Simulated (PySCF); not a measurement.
**P2H4: PBE/STO-6G**

What is the vertical ionisation energy of P2H4 at PBE/STO-6G? 

Program for the calculation: PySCF 2.14.0.

5 further runs of the same task are left out: 5 set aside as unsound or not needed.

### Step 1. Starting point

The species is P2H4 (6 atoms), meant as a singlet with charge 0. Geometry: relaxed at GFN2-xTB.

Bond lengths: P1–P2 2.153 Å, P1–H3 1.396 Å, P1–H4 1.395 Å, P2–H5 1.396 Å, P2–H6 1.397 Å. Angles: P1–P2–H5 94.0°, P1–P2–H6 93.9°, P2–P1–H3 93.7°, P2–P1–H4 93.8°, H5–P2–H6 92.1°, H3–P1–H4 92.1°.

### Step 2. A single-point energy at PBE/STO-6G

Contents of start.xyz:

```xyz
6
H4P2
P     -0.283120    -0.174900    -1.025310
P      0.283570     0.173040     1.022920
H     -1.638040     0.064280    -0.786220
H     -0.441740    -1.549570    -0.845880
H      1.639250    -0.062150     0.789640
H      0.440080     1.549300     0.844850
```

Contents of job.py:

```python
from pyscf import gto, dft

mol = gto.M(
    atom='start.xyz',
    basis='sto-6g',
    spin=0,
    max_memory=1860,
    verbose=3,
    charge=0,
)

ks = dft.RKS(mol, xc='pbe')
ks.conv_tol = 1e-10
ks.grids.level = 5
ks.kernel()
if not ks.converged:
    ks = ks.newton().run(ks.mo_coeff, ks.mo_occ)

energy = ks.e_tot
print('E = %.10f Eh' % energy)
```

Run with:

```console
$ OMP_NUM_THREADS=1 python job.py
```

The log of the run:

```text
converged SCF energy = -682.305293640134
E = -682.3052936401 Eh
```

It took 3.9 s on 1 thread of Arm Neoverse V1, shared host; peak memory 0.21 GiB.

### Step 3. The doublet cation, same level

Contents of calc.py:

```python
from pyscf import gto, dft

mol = gto.M(
    atom=[
    ('P', (-0.283120, -0.174900, -1.025310)),
    ('P', (0.283570, 0.173040, 1.022920)),
    ('H', (-1.638040, 0.064280, -0.786220)),
    ('H', (-0.441740, -1.549570, -0.845880)),
    ('H', (1.639250, -0.062150, 0.789640)),
    ('H', (0.440080, 1.549300, 0.844850)),
],
    max_memory=1860,
    basis='sto-6g',
    spin=1,
    verbose=4,
    charge=1,
)

calc0 = dft.UKS(mol, xc='pbe')
calc0.conv_tol = 1e-10
calc0.grids.level = 5
calc0.kernel()
if not calc0.converged:
    calc0 = calc0.newton().run(calc0.mo_coeff, calc0.mo_occ)

energy = calc0.e_tot
print('Final energy', energy)
```

Run with:

```console
$ OMP_NUM_THREADS=1 python calc.py
```

The log of the run:

```text
PySCF version 2.14.0

[INPUT] num. atoms = 6
[INPUT] num. electrons = 33
[INPUT] charge = 1
[INPUT] spin (= nelec alpha-beta = 2S) = 1
[INPUT] symmetry False subgroup None
[INPUT] Mole.unit = angstrom
[INPUT] Symbol           X                Y                Z      unit          X                Y                Z       unit  Magmom
[INPUT]  1 P     -0.283120000000  -0.174900000000  -1.025310000000 AA   -0.535019260387  -0.330513099186  -1.937555092778 Bohr   0.0
[INPUT]  2 P      0.283570000000   0.173040000000   1.022920000000 AA    0.535869637143   0.326998208595   1.933038647340 Bohr   0.0
[INPUT]  3 H     -1.638040000000   0.064280000000  -0.786220000000 AA   -3.095446981083   0.121471595287  -1.485740473656 Bohr   0.0
[INPUT]  4 H     -0.441740000000  -1.549570000000  -0.845880000000 AA   -0.834767618265  -2.928262910842  -1.598481534247 Bohr   0.0
[INPUT]  5 H      1.639250000000  -0.062150000000   0.789640000000 AA    3.097733549693  -0.117446478642   1.492203337002 Bohr   0.0
[INPUT]  6 H      0.440080000000   1.549300000000   0.844850000000 AA    0.831630672899   2.927752684789   1.596535116339 Bohr   0.0

nuclear repulsion = 91.2097313913545
number of shells = 14
number of NR pGTOs = 132
number of NR cGTOs = 22
basis = sto-6g
ecp = {}

******** <class 'pyscf.dft.uks.UKS'> ********
method = UKS
initial guess = minao
damping factor = 0
level_shift factor = 0
DIIS = <class 'pyscf.scf.diis.CDIIS'>
diis_start_cycle = 1
diis_space = 8
diis_damp = 0
SCF conv_tol = 1e-10
SCF conv_tol_grad = None
SCF max_cycles = 50
direct_scf = True
direct_scf_tol = 1e-13
number electrons alpha = 17  beta = 16
XC library pyscf.dft.libxc version 7.0.0
    S. Lehtola, C. Steigemann, M. J.T. Oliveira, and M. A.L. Marques.,  SoftwareX 7, 1–5 (2018)
XC functionals = pbe
    J. P. Perdew, K. Burke, and M. Ernzerhof.,  Phys. Rev. Lett. 77, 3865 (1996)
    J. P. Perdew, K. Burke, and M. Ernzerhof.,  Phys. Rev. Lett. 78, 1396 (1997)
    J. P. Perdew, K. Burke, and M. Ernzerhof.,  Phys. Rev. Lett. 77, 3865 (1996)
    J. P. Perdew, K. Burke, and M. Ernzerhof.,  Phys. Rev. Lett. 78, 1396 (1997)
radial grids:
    Treutler-Ahlrichs [JCP 102, 346 (1995); DOI:10.1063/1.469408] (M4) radial grids

becke partition: Becke, JCP 88, 2547 (1988); DOI:10.1063/1.454033
pruning grids: <function nwchem_prune>
grids dens level: 5
symmetrized grids: False
atomic radii adjust function: <function treutler_atomic_radii_adjust>
small_rho_cutoff = 0
Set gradient conv threshold to 1e-05
tot grids = 181336
init E= -682.078609479423
[... the frontier-level lines of each cycle are left out ...]


cycle= 1 E= -682.062289430795  delta_E= 0.0163  |g|= 0.112  |ddm|= 1.95
cycle= 2 E= -682.067105261163  delta_E= -0.00482  |g|= 0.0819  |ddm|= 0.365
cycle= 3 E= -682.072975124073  delta_E= -0.00587  |g|= 0.00982  |ddm|= 0.175
cycle= 4 E= -682.073055278406  delta_E= -8.02e-05  |g|= 0.00434  |ddm|= 0.0259
cycle= 5 E= -682.07307245677  delta_E= -1.72e-05  |g|= 0.00168  |ddm|= 0.015
cycle= 6 E= -682.073075572921  delta_E= -3.12e-06  |g|= 0.000136  |ddm|= 0.00453
cycle= 7 E= -682.073075605647  delta_E= -3.27e-08  |g|= 2e-05  |ddm|= 0.000543
cycle= 8 E= -682.07307560647  delta_E= -8.23e-10  |g|= 3.03e-06  |ddm|= 8.95e-05
cycle= 9 E= -682.073075606481  delta_E= -1.06e-11  |g|= 1.51e-06  |ddm|= 1.25e-05
Extra cycle  E= -682.073075606482  delta_E= -1.36e-12  |g|= 1.57e-06  |ddm|= 7.83e-06
converged SCF energy = -682.073075606482  <S^2> = 0.75193924  2S+1 = 2.0019383
Final energy -682.0730756064823
```

It took 6 s on 1 thread of Arm Neoverse V1, shared host; peak memory 0.22 GiB.

### Step 4. Results

Level: PBE/STO-6G.

| quantity | value |
| --- | --- |
| singlet P2H4: total energy | -682.30529 Eh |
| singlet P2H4: dipole moment | 0.00 D |
| singlet P2H4: HOMO energy | -2.34 eV |
| singlet P2H4: LUMO energy | 4.63 eV |
| singlet P2H4: HOMO–LUMO gap | 6.97 eV |
| doublet cation: total energy | -682.07308 Eh |
| doublet cation: HOMO energy (highest over α and β) | -11.38 eV |
| doublet cation: LUMO energy (lowest over α and β) | -10.23 eV |
| doublet cation: ⟨S²⟩ | 0.752 |
| vertical ionisation energy (to the doublet cation) | 6.319 eV |

In words: The vertical ionisation energy comes to 6.32 eV (610 kJ/mol). The negative HOMO energy of the first species, 2.34 eV, lies 3.98 eV below that difference. In a minimal basis such a difference can be off by several eV, whatever the method. Mulliken charges (doublet cation) run from +0.03 on H3 to +0.44 on P1.
